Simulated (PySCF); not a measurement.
**`C=CC=C`: ΔSCF against reference XPS values**

The experiment to reproduce (core binding energies): C 1s of C1/C4 290.25 eV [1]; C 1s of C2/C3 290.85 eV [1]. Sources and the comparison follow the method.

Species: C4H6.
Cartesian coordinates in Å at the PBE0-D3(BJ)/def2-SVP level; atoms count from 1:
```xyz
10
C4H6 angstrom
C      1.6198    0.3054   -0.8589
C      0.7345   -0.0790    0.0706
C     -0.7063    0.0644   -0.0653
C     -1.5959   -0.3232    0.8586
H      1.2931    0.7633   -1.7980
H      2.6948    0.1776   -0.7138
H      1.0944   -0.5329    1.0020
H     -1.0639    0.5227   -0.9956
H     -2.6697   -0.1915    0.7059
H     -1.2761   -0.7835    1.7989
```

Level of theory: delta-SCF UKS SCAN, pcX-2 on the ionised atom, pcseg-1 elsewhere, spin-free X2C in PySCF 2.14.0. These are vertical core ionisation energies against the vacuum level, from separate self-consistent calculations with and without the core hole.

```tsv
atom	environment	level	this calculation (eV)	reference (eV)	difference (eV)	source
C1/C4	terminal =CH2 carbon	C 1s	290.04	290.25	-0.21	[1]
C2/C3	alkene CH carbon	C 1s	290.72	290.85	-0.13	[1]
```

[1] measured, gas; Wang, Chong, Molecules 2025, 30, 2887 (The role of exchange energy in modeling core-electron binding energies of strongly polar bonds) Note: vertical; atom not marked in the table; assigned by its charge column.

How well does this level of theory reproduce the measurements here?

Over the 2 different measured values (2 distinct lines) the mean signed difference is -0.17 eV, the mean unsigned one 0.17 eV and the largest 0.21 eV. The calculation is vertical and has no vibrational structure, and measured positions depend on the energy calibration.

Lowest listed C 1s: C1/C4, bonded to C (double bond) and 2 H. Highest, 0.68 eV above it: C2/C3, bonded to C (double bond), C and H. Summing the Pauling electronegativity differences to the bonded atoms, each weighted by its formal bond order, gives -0.70 for the lowest site and -0.35 for the highest.

The first atom of each set that the bonding makes equivalent was ionised and stands for the set. The unrestricted hole states depart most from a pure doublet (⟨S²⟩ = 0.75; over 0.85 named) for C 1s of C2/C3 (0.92), which makes this value less certain. One conformer (not necessarily the lowest) at the PBE0-D3(BJ)/def2-SVP geometry, without solvent, vibrations or thermal averaging.

Timing: the PySCF run behind this (10 atoms in its input) took 9.6 s of wall time on one thread of Arm Neoverse V2, with a peak memory of 0.42 GiB. The host was shared with other jobs, which can slow a run.
